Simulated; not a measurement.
# H2O (singlet): correlated methods under varied settings

Aim: run H2O (singlet) at one geometry under a spread of methods and options, and see what each costs and gives.

Method: the settings change from run to run; program: unnamed code, Gaussian basis.

12 further runs of the same task are left out: 1 for a mislabelled method, 3 that didn't finish, 8 set aside as unsound or not needed.

**1. The geometry**

The geometry is a PBE0/def2-TZVP stationary point (not a proven minimum).

3 atoms, charge 0, spin multiplicity 1.

Atoms are counted from 1 here; the program's logs count them from 0.

Bond lengths: O1–H2 0.960 Å, O1–H3 0.960 Å. Angles: H2–O1–H3 105.1°.

**2. HF/cc-pVTZ-DK**

in.yaml

```yaml
crystal:
  periodic: [false, false, false]
  atoms:
    - {symbol: O, position_ang: [0.000000, -0.065318, 0.000000]}
    - {symbol: H, position_ang: [0.000000, 0.518410, -0.761550]}
    - {symbol: H, position_ang: [0.000000, 0.518410, 0.761550]}
basis:
  gaussian: {orbitals: cc-pVTZ-DK}
magnetization: {spin_polarized: false}
hamiltonian: {xc: hf}
output: {orbitals: {seedname: orbitals}}
```

Run with:

```sh
> dft run in.yaml --threads 1 --pin off --events-out ev --progress --plain --max-ram 2393MiB
```

Standard output:

```text
Functional definition: HF
  name "HF"
  cite "Fock, Z. Phys. 61, 126 (1930) doi:10.1007/BF01340294"
  parent pbe
  exchange = exact_x
  correlation = 0
329 factors; their error is unknown
mean field evaluation 1: about -2069.2864 eV, gradient 3.2e1 eV
mean field evaluation 2: about -2070.4207 eV, gradient 2.0e1 eV
mean field evaluation 4: about -2071.0052 eV, gradient 3.3e-1 eV
mean field evaluation 8: about -2069.3014 eV, gradient 3.2e1 eV
mean field -2071.02173569 eV, -76.1086449975 hartree, gradient 7.7e-5 eV, S^2 0.000000; 0 other end points of the search recorded, 0 dependent functions left out
reference -2071.02173569 eV, -76.1086449975 hartree; 5, 5 occupied and 53, 53 virtual orbitals, 329 factors
Total energy: -2071.02173569 eV, -76.1086449975 hartree
Relativity: scalar
```

It took 0.09 s on 1 thread of Intel Xeon 6975P-C, shared host.

**3. MRCISD+Q(8,6)/6-31G***

in.yaml

```yaml
crystal:
  periodic: [false, false, false]
  atoms:
    - {symbol: O, position_ang: [0.000000, -0.065318, 0.000000]}
    - {symbol: H, position_ang: [0.000000, 0.518410, -0.761550]}
    - {symbol: H, position_ang: [0.000000, 0.518410, 0.761550]}
basis:
  gaussian: {orbitals: "6-31G*", point_charges: [{charge: 0.50, position_ang: [3.206, -0.522, 0.119]}]}
correlation: {method: fic_mrcisd_q, electrons: outside_noble_gas, active_space: {window: {electrons: 8, orbitals: 6}}}
```

The command is unchanged.

Standard output, cut to the lines that bear on the results:

```text
Functional definition: HF
  name "HF"
  cite "Fock, Z. Phys. 61, 126 (1930) doi:10.1007/BF01340294"
  parent pbe
[...]
189 factors; integrals over basis functions are off by at most 5.4e-4 eV
[...]
mean field -2068.49582501 eV, -76.0158194923 hartree, gradient 2.7e-6 eV, S^2 0.000000; 0 other end points of the search recorded, 0 dependent functions left out
reference -2068.49582501 eV, -76.0158194923 hartree; 5, 5 occupied and 14, 14 virtual orbitals, 189 factors
state -2069.95289845 eV, -76.0693659535 hartree
contracted CI cycle   1: correlation 0.00000000 eV, 0.0000000000 hartree, residual 2.09e1 eV
contracted CI cycle   2: correlation -3.63639976 eV, -0.1336352263 hartree, residual 3.95e0 eV
contracted CI cycle   3: correlation -3.77655390 eV, -0.1387857959 hartree, residual 8.57e-1 eV
contracted CI cycle   4: correlation -3.78408231 eV, -0.1390624599 hartree, residual 2.23e-1 eV
contracted CI cycle   5: correlation -3.78455856 eV, -0.1390799620 hartree, residual 4.90e-2 eV
contracted CI cycle   6: correlation -3.78458282 eV, -0.1390808534 hartree, residual 1.08e-2 eV
contracted CI cycle   7: correlation -3.78458401 eV, -0.1390808970 hartree, residual 2.43e-3 eV
contracted CI cycle   8: correlation -3.78458406 eV, -0.1390808991 hartree, residual 5.47e-4 eV
state -2069.95289845 eV, -76.0693659535 hartree; corrected -2073.87353533 eV, -76.2134467013 hartree
Total energy: -2073.87353533 eV, -76.2134467013 hartree
```

Run time: 0.3 s. Hardware: 1 thread of Intel Xeon 6975P-C, shared host.

From the report: 225 determinants; active occupations 2.00, 2.00, 1.98, 1.98, 0.02, 0.02.

**4. CCSD on RHF/aug-cc-pVDZ**

in.yaml

```yaml
crystal:
  periodic: [false, false, false]
  atoms:
    - {symbol: O, position_ang: [0.000000, -0.065318, 0.000000]}
    - {symbol: H, position_ang: [0.000000, 0.518410, -0.761550]}
    - {symbol: H, position_ang: [0.000000, 0.518410, 0.761550]}
basis:
  gaussian: {orbitals: aug-cc-pVDZ}
magnetization: {spin_polarized: false}
correlation: {method: ccsd, electrons: outside_noble_gas, diis_vectors: 12}
accuracy: high
```

Launched as before.

Standard output, cut to the lines that bear on the results:

```text
Functional definition: HF
  name "HF"
  cite "Fock, Z. Phys. 61, 126 (1930) doi:10.1007/BF01340294"
  parent pbe
[...]
743 factors; integrals over basis functions are off by at most 3.1e-9 eV
[...]
mean field -2069.18932817 eV, -76.0413052632 hartree, gradient 1.4e-8 eV, S^2 0.000000; 0 other end points of the search recorded, 0 dependent functions left out
1 core orbitals not correlated: weight in the atoms' cores, before any rotation towards them, 1.000 or more for the frozen orbitals, at most 0.000 for the correlated occupied ones
reference -2069.18932817 eV, -76.0413052632 hartree; 4, 4 occupied and 36, 36 virtual orbitals, 743 factors
second order -5.97310962 eV of doubles, -0.00000000 eV of singles
cycle   1  -6.03184451 eV  change   -5.9e-2 eV  update   5.1e-2
[...]
cycle  19  -6.18432954 eV  change  -7.4e-10 eV  update  2.6e-10
Total energy: -2075.37365770 eV, -76.2685751818 hartree
```

It took 0.42 s on 1 thread of Intel Xeon 6975P-C, shared host.

From the report: correlation -6.1843 eV; T1 0.012; largest double amplitude 0.03.

**5. BCCD(T) on RHF/cc-pVDZ**

Edit in.yaml of step 4 so:

```diff
@@ -7,5 +7,5 @@
 basis:
-  gaussian: {orbitals: aug-cc-pVDZ}
+  gaussian: {orbitals: cc-pVDZ}
 magnetization: {spin_polarized: false}
-correlation: {method: ccsd, electrons: outside_noble_gas, diis_vectors: 12}
+correlation: {method: bccd_t, electrons: valence, diis_vectors: 12}
 accuracy: high
```

Same command.

Standard output, cut to the lines that bear on the results:

```text
Functional definition: HF
  name "HF"
  cite "Fock, Z. Phys. 61, 126 (1930) doi:10.1007/BF01340294"
  parent pbe
[...]
435 factors; integrals over basis functions are off by at most 2.6e-9 eV
[...]
mean field -2068.79083020 eV, -76.0266607330 hartree, gradient 7.2e-8 eV, S^2 0.000000; 0 other end points of the search recorded, 0 dependent functions left out
1 core orbitals not correlated: weight in the atoms' cores, before any rotation towards them, 1.000 or more for the frozen orbitals, at most 0.000 for the correlated occupied ones
reference -2068.79083020 eV, -76.0266607330 hartree; 4, 4 occupied and 19, 19 virtual orbitals, 435 factors
second order -5.48943418 eV of doubles, -0.00000000 eV of singles
cycle   1  -5.63344837 eV  change   -1.4e-1 eV  update   3.3e-2
[...]
cycle  19  -5.74657006 eV  change  -5.7e-10 eV  update  2.9e-10
perturbative correction -0.08587548 eV, -0.0031558658 hartree
Total energy: -2074.62327575 eV, -76.2409991535 hartree
```

It took 0.27 s on 1 thread of Intel Xeon 6975P-C, shared host.

From the report: correlation -5.8324 eV; largest double amplitude 0.05.

**6. CCSDT(Q)/B on UHF/cc-pVDZ**

Edit in.yaml of step 5 so:

```diff
@@ -8,4 +8,4 @@
   gaussian: {orbitals: cc-pVDZ}
-magnetization: {spin_polarized: false}
-correlation: {method: bccd_t, electrons: valence, diis_vectors: 12}
-accuracy: high
+magnetization: {spin_polarized: true, initial_magnetization: 0}
+correlation: {method: ccsdt_q_b, electrons: valence}
+scf: {lower_state_search: light}
```

Same command.

Standard output, cut to the lines that bear on the results:

```text
Functional definition: HF
  name "HF"
  cite "Fock, Z. Phys. 61, 126 (1930) doi:10.1007/BF01340294"
  parent pbe
[...]
387 factors; integrals over basis functions are off by at most 1.2e-7 eV
[...]
mean field -2068.79083016 eV, -76.0266607318 hartree, gradient 1.3e-6 eV, S^2 0.000000; 0 other end points of the search recorded, 0 dependent functions left out
1 core orbitals not correlated: weight in the atoms' cores, before any rotation towards them, 1.000 or more for the frozen orbitals, at most 0.000 for the correlated occupied ones
reference -2068.79083016 eV, -76.0266607318 hartree; 4, 4 occupied and 19, 19 virtual orbitals, 387 factors
second order -5.48943416 eV of doubles, -0.00000000 eV of singles
cycle   1  -5.63042235 eV  change   -1.4e-1 eV  update   3.9e-2
[...]
cycle  11  -5.83707713 eV  change   -8.4e-7 eV  update   4.3e-7
perturbative correction -0.01318656 eV, -0.0004845970 hartree
Total energy: -2074.64109385 eV, -76.2416539568 hartree
```

Run time: 2.1 s. Hardware: 1 thread of Intel Xeon 6975P-C, shared host.

From the report: ⟨S²⟩ of the determinant 0.000 (pure singlet: 0.00); correlation -5.8503 eV; T1 0.006; largest double amplitude 0.05.

**7. All runs side by side**

Where basis and cores are those of an earlier FCI/cc-pVDZ run (-2074.6408 eV), and the state is the same kind, the miss against it is given.

| level | correlated | functions | energy (eV) | from FCI (meV) | time |
| --- | --- | --- | --- | --- | --- |
| HF/cc-pVTZ-DK |  | 58 | -2071.0217 |  | 0.09 s |
| MRCISD+Q(8,6)/6-31G* (beside a point charge) | outside noble gas | 19 | -2073.8735 |  | 0.3 s |
| CCSD on RHF/aug-cc-pVDZ | outside noble gas | 41 | -2075.3737 |  | 0.42 s |
| BCCD(T) on RHF/cc-pVDZ | valence | 24 | -2074.6233 | 17.5 | 0.27 s |
| CCSDT(Q)/B on UHF/cc-pVDZ | valence | 24 | -2074.6411 | -0.3 | 2.1 s |

**8. Summary of results**

| quantity | value |
| --- | --- |
| runs | 5 |
| quickest | HF/cc-pVTZ-DK, 0.09 s |
| slowest | CCSDT(Q)/B on UHF/cc-pVDZ, 2.1 s |

What this shows: Total energies in different bases, with other cores or another treatment of relativity can't be set against each other. CCSDT(Q)/B on UHF/cc-pVDZ took 24 times as long as HF/cc-pVTZ-DK; the jobs differ in more than the method. Among the correlated runs with a miss given, it spans -0 to +18 meV.
